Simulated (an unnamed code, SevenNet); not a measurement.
# How well does each level of theory give the enthalpy of formation of B20 (FeSi-type) RuSi?

Reference value: -0.602 ± 0.02 eV/atom (measured, 298 K, copied from a table, unchecked, not corrected to a static lattice; as tabulated in Wang et al. (2021), doi:10.1038/s41598-021-94550-5).

```
level (code)           value (eV/atom)
---------------------  ---------------
SevenNet-l3i5                   -0.646
LDA (unnamed code)                    -0.695
PBE (unnamed code)                    -0.634
rVV10 (unnamed code)                     ___
r²SCAN (unnamed code)                 -0.661
r²SCAN+rVV10 (unnamed code)           -0.669
PBE0 (unnamed code)                      ___
```

Question: Fill in the missing entries.

Answer: 
- rVV10 (unnamed code), value (eV/atom): -0.513
- PBE0 (unnamed code), value (eV/atom): -0.903

Differences against the reference: SevenNet-l3i5 -0.044 eV/atom, LDA -0.093 eV/atom, PBE -0.032 eV/atom, rVV10 +0.089 eV/atom, r²SCAN -0.059 eV/atom, r²SCAN+rVV10 -0.067 eV/atom, PBE0 -0.301 eV/atom.

Once the reference is moved by up to 0.100 eV/atom (a margin picked here for doubts on the reference and the settings, and for temperature and zero-point motion) and values within 0.010 eV/atom count as equal, the nearest can be PBE (-0.032 eV/atom), SevenNet-l3i5 (-0.044 eV/atom), r²SCAN (-0.059 eV/atom), r²SCAN+rVV10 (-0.067 eV/atom), rVV10 (+0.089 eV/atom) or LDA (-0.093 eV/atom). Among them PBE0 (-0.301 eV/atom) misses by most. Within 0.2 eV/atom: SevenNet-l3i5, LDA, PBE, rVV10, r²SCAN, r²SCAN+rVV10.

The measured value isn't corrected to a static lattice, so vibrations enter the comparison.  Each level is taken at its own relaxed cell. Cutoffs and k meshes differ between the levels. The unnamed code's density-functional and Hartree–Fock values are scalar-relativistic unless marked +SOC, with PAW data made under PBE.

Machine-learned potentials (SevenNet-l3i5) are trained on DFT data: a solid inside that data is no test of them.

Differences are worked out from the printed values.
